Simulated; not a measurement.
Lattice thermal conductivity (direction average) of rock salt PbS from the linearised phonon Boltzmann equation (three-phonon plus isotope scattering), DFT at the PBE level; third-order constants from a 54-atom supercell out to 6.4 Å, harmonic mesh 6×6×6, k mesh 6×6×6, scattering mesh 15×15×15. Spin-orbit coupling is not included.

```csv
T (K),κ (W/m/K)
200,2.12
250,1.75
300,1.50
400,1.18
500,0.989
600,0.862
800,0.702
1000,?
```

### Question
Fit a power law y = A x^b to κ (y) against T (x) over the rows shown, predict the withheld row, and say how far to trust it.

### Answer
With u = ln x and v = ln y, the means are 5.973 and 0.1955, Σ(u−ū)(v−v̄) = -1.183 and Σ(u−ū)² = 1.476, so the slope is -0.801 and the intercept 4.982. The largest residual of the fit is 0.032. At x = 1000 it predicts 0.575; the computed value is 0.605, so the extrapolation misses by -0.03 (-5.0 %). The form of the fit is imposed, not derived, and one withheld row is a single test of it.

Computed at 300 K against measurement: lattice thermal conductivity 1.5 computed, 2.9 measured W/(m K) (-48 %; Cormac Toher, Corey Oses, Jose J. Plata et al., Physical Review Materials (2017), arXiv:1611.05714).  

Supercell, cutoff and meshes were set by a common rule and not converged for this crystal in particular.

No phase change or melting is allowed for: the numbers belong to this structure as given.
